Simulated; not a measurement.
# AlBH₂ (singlet): wave-function methods side by side at scale of all distances = 0.872, cc-pVDZ, part 2 of 2

Gaussian basis; cc-pVDZ, core rule «outside noble gas», up to 6 orbitals frozen. The steps go on from the part before.

## Step 12: CASSCF and MRCISD+Q(relaxed), 8 electrons in 10 orbitals

in.yaml

```yaml
crystal:
  periodic: [false, false, false]
  atoms:
    - {symbol: B, position_ang: [0.000000, 0.000000, 1.294733]}
    - {symbol: Al, position_ang: [0.000000, 0.000000, -0.658940]}
    - {symbol: H, position_ang: [0.000000, 0.876343, 1.876039]}
    - {symbol: H, position_ang: [0.000000, -0.876343, 1.876039]}
basis:
  gaussian: {orbitals: cc-pVDZ}
correlation: {method: fic_mrcisd_q_relaxed, electrons: outside_noble_gas, active_space: {window: {electrons: 8, orbitals: 10}, shells: [{species: Al, l: s, shell: 3}, {species: Al, l: p, shell: 3}, {species: B, l: s, shell: 2}, {species: B, l: p, shell: 2}, {species: H, l: s, shell: 1}]}}
```

Run with:

```sh
dft run in.yaml --threads 1 --pin off --events-out ev --progress --plain --max-ram 2393MiB
```

The program printed, cut to the lines that bear on the results:

```text
Functional definition: HF
  name "HF"
  cite "Fock, Z. Phys. 61, 126 (1930) doi:10.1007/BF01340294"
  parent pbe
[...]
772 factors; integrals over basis functions are off by at most 2.0e-7 eV
[...]
mean field -7282.67517670 eV, -267.6333763693 hartree, gradient 1.6e-6 eV, S^2 0.000000; 3 other end points of the search recorded, 0 dependent functions left out; unrestricted orbitals would lower it
reference -7282.67517670 eV, -267.6333763693 hartree; 10, 10 occupied and 32, 32 virtual orbitals, 772 factors
state -7284.87882575 eV, -267.7143589781 hartree
contracted CI cycle   1: correlation -0.00000000 eV, -0.0000000000 hartree, residual 1.15e1 eV
contracted CI cycle   2: correlation -2.07170927 eV, -0.0761339115 hartree, residual 2.83e0 eV
contracted CI cycle   3: correlation -2.20524005 eV, -0.0810410771 hartree, residual 9.31e-1 eV
[...]
contracted CI cycle   5: correlation -2.22301971 eV, -0.0816944675 hartree, residual 1.89e-1 eV
contracted CI cycle   6: correlation -2.22374656 eV, -0.0817211786 hartree, residual 8.84e-2 eV
contracted CI cycle   7: correlation -2.22391659 eV, -0.0817274274 hartree, residual 4.64e-2 eV
contracted CI cycle   8: correlation -2.22397027 eV, -0.0817294001 hartree, residual 2.86e-2 eV
contracted CI cycle   9: correlation -2.22399273 eV, -0.0817302253 hartree, residual 1.91e-2 eV
contracted CI cycle  10: correlation -2.22400159 eV, -0.0817305511 hartree, residual 1.14e-2 eV
contracted CI cycle  11: correlation -2.22400414 eV, -0.0817306448 hartree, residual 5.91e-3 eV
contracted CI cycle  12: correlation -2.22400472 eV, -0.0817306658 hartree, residual 2.79e-3 eV
contracted CI cycle  13: correlation -2.22400484 eV, -0.0817306703 hartree, residual 1.26e-3 eV
state -7284.87882575 eV, -267.7143589781 hartree; corrected -7287.20932724 eV, -267.8000033280 hartree
Total energy: -7287.20932724 eV, -267.8000033280 hartree
Checks for a lower state left out: starts, orbital_swaps
```

It took 11 s on 1 thread of Arm Neoverse V2, shared host; peak memory 0.54 GiB.

From the report: 11,148 determinants; active occupations 1.99, 1.99, 1.95, 1.85, 0.09, 0.07, 0.03, 0.01, 0.01, 0.01.

## Step 13: CASSCF and NEVPT2, 8 electrons in 10 orbitals

in.yaml

```yaml
crystal:
  periodic: [false, false, false]
  atoms:
    - {symbol: B, position_ang: [0.000000, 0.000000, 1.294733]}
    - {symbol: Al, position_ang: [0.000000, 0.000000, -0.658940]}
    - {symbol: H, position_ang: [0.000000, 0.876343, 1.876039]}
    - {symbol: H, position_ang: [0.000000, -0.876343, 1.876039]}
basis:
  gaussian: {orbitals: cc-pVDZ}
correlation: {method: sc_nevpt2, electrons: outside_noble_gas, active_space: {window: {electrons: 8, orbitals: 10}, shells: [{species: Al, l: s, shell: 3}, {species: Al, l: p, shell: 3}, {species: B, l: s, shell: 2}, {species: B, l: p, shell: 2}, {species: H, l: s, shell: 1}]}}
```

The command is unchanged.

The program printed:

```text
Functional definition: HF
  name "HF"
  cite "Fock, Z. Phys. 61, 126 (1930) doi:10.1007/BF01340294"
  parent pbe
  exchange = exact_x
  correlation = 0
772 factors; integrals over basis functions are off by at most 2.0e-7 eV
mean field evaluation 1: about -7275.8525 eV, gradient 2.6e1 eV
mean field evaluation 2: about -7275.8538 eV, gradient 2.6e1 eV
mean field evaluation 4: about -7279.8489 eV, gradient 3.0e0 eV
mean field evaluation 8: about -7280.0143 eV, gradient 4.6e-2 eV
mean field evaluation 16: about -7281.3974 eV, gradient 3.5e0 eV
mean field evaluation 32: about -7282.6752 eV, gradient 1.6e-6 eV
mean field -7282.67517670 eV, -267.6333763693 hartree, gradient 1.6e-6 eV, S^2 0.000000; 3 other end points of the search recorded, 0 dependent functions left out; unrestricted orbitals would lower it
reference -7282.67517670 eV, -267.6333763693 hartree; 10, 10 occupied and 32, 32 virtual orbitals, 772 factors
state -7284.87882575 eV, -267.7143589781 hartree
state -7284.87882575 eV, -267.7143589781 hartree; corrected -7286.42362221 eV, -267.7711292009 hartree
Total energy: -7286.42362221 eV, -267.7711292009 hartree
Checks for a lower state left out: starts, orbital_swaps
```

Run time: 5.5 s. Hardware: 1 thread of Arm Neoverse V2, shared host.

From the report: 11,148 determinants; active occupations 1.99, 1.99, 1.95, 1.85, 0.09, 0.07, 0.03, 0.01, 0.01, 0.01.

## Step 14: How many determinants matter

Natural occupations of the CASSCF valence state about the gap (report; correlated orbitals 1 to 10): 1.989, 1.985, 1.950, 1.849, 0.086, 0.069, 0.033, 0.014, 0.013, 0.012. The count of effectively unpaired electrons, Σ n²(2 − n)², is 0.14; a single determinant of this spin has 0.

## Step 15: All levels against the top one

The yardstick is RCCSDT(Q), where the cluster series has nearly closed. Rows without a time come out of other runs: HF, MP2 and CCSD of CCSD(T), CCSDT of CCSDT(Q), CASSCF and MRCISD of the multireference runs.

Differences are taken before rounding.

```
                   method  energy from the lowest RHF (kJ/mol)  from RCCSDT(Q) (kJ/mol)    time
                      RHF                                  0.0                   +435.8        
                      UHF                                -40.4                   +395.4        
                     RMP2                               -325.8                   +110.1        
                     UMP2                               -330.9                   +104.9        
                     CISD                               -392.5                    +43.3  0.84 s
                    RCCSD                               -424.0                    +11.9        
                    UCCSD                               -425.6                    +10.2        
                 RCCSD(T)                               -433.0                     +2.9  0.63 s
                 UCCSD(T)                               -434.2                     +1.6   4.5 s
                  BCCD(T)                               -433.0                     +2.8  0.69 s
                   RCCSDT                               -435.3                     +0.5        
                   UCCSDT                               -436.8                     -1.0        
                RCCSDT(Q)                               -435.8                        0   2.8 s
                UCCSDT(Q)                               -437.3                     -1.4    19 s
              CASSCF pair                                -47.8                   +388.1        
              NEVPT2 pair                               -331.0                   +104.8  0.57 s
              MRCISD pair                               -402.1                    +33.7        
            MRCISD+Q pair                               -434.3                     +1.6  0.75 s
           CASSCF valence                               -212.6                   +223.2        
           NEVPT2 valence                               -361.7                    +74.2   5.5 s
           MRCISD valence                               -424.2                    +11.6        
         MRCISD+Q valence                               -433.9                     +1.9   8.5 s
MRCISD+Q(relaxed) valence                               -437.5                     -1.6    11 s
```

Among the levels timed on like hardware and quicker than the yardstick, those that no quicker one beats, quickest first: NEVPT2 pair (0.57 s, +104.8 kJ/mol); RCCSD(T) (0.63 s, +2.9 kJ/mol); BCCD(T) (0.69 s, +2.8 kJ/mol); MRCISD+Q pair (0.75 s, +1.6 kJ/mol).

## Step 16: Results

What follows sums up all 2 parts.

```
                         quantity                                                                                                               value
   RCCSDT(Q) below the RHF energy                                                                                                          -4.5172 eV
              RMP2 from RCCSDT(Q)                                                                                                       +110.1 kJ/mol
              UMP2 from RCCSDT(Q)                                                                                                       +104.9 kJ/mol
             RCCSD from RCCSDT(Q)                                                                                                        +11.9 kJ/mol
          RCCSD(T) from RCCSDT(Q)                                                                                                         +2.9 kJ/mol
          UCCSD(T) from RCCSDT(Q)                                                                                                         +1.6 kJ/mol
         UCCSDT(Q) from RCCSDT(Q)                                                                                                         -1.4 kJ/mol
       NEVPT2 pair from RCCSDT(Q)                                                                                                       +104.8 kJ/mol
     MRCISD+Q pair from RCCSDT(Q)                                                                                                         +1.6 kJ/mol
    NEVPT2 valence from RCCSDT(Q)                                                                                                        +74.2 kJ/mol
levels within 1 kcal/mol (43 meV)  RCCSD(T), UCCSD(T), BCCD(T), RCCSDT, UCCSDT, UCCSDT(Q), MRCISD+Q pair, MRCISD+Q valence, MRCISD+Q(relaxed) valence
                    T1 diagnostic                                                                                                               0.012
   effectively unpaired electrons                                                                                                                0.14
```

In words: RCCSD(T) lands +2.9 kJ/mol from the yardstick (0.7 % of the correlation energy). One determinant dominates. Of the multireference levels listed MRCISD+Q pair comes nearest in total energy (+1.6 kJ/mol), which doesn't show that its space is the better one. These misses are within one basis, not against nature.

MRCISD+Q pair reaches 1.6 kJ/mol from the reference in 0.75 s, where RCCSDT(Q) took 2.8 s; the quickest level in the cost chart, NEVPT2 pair, takes 0.57 s and misses by 104.8 kJ/mol.
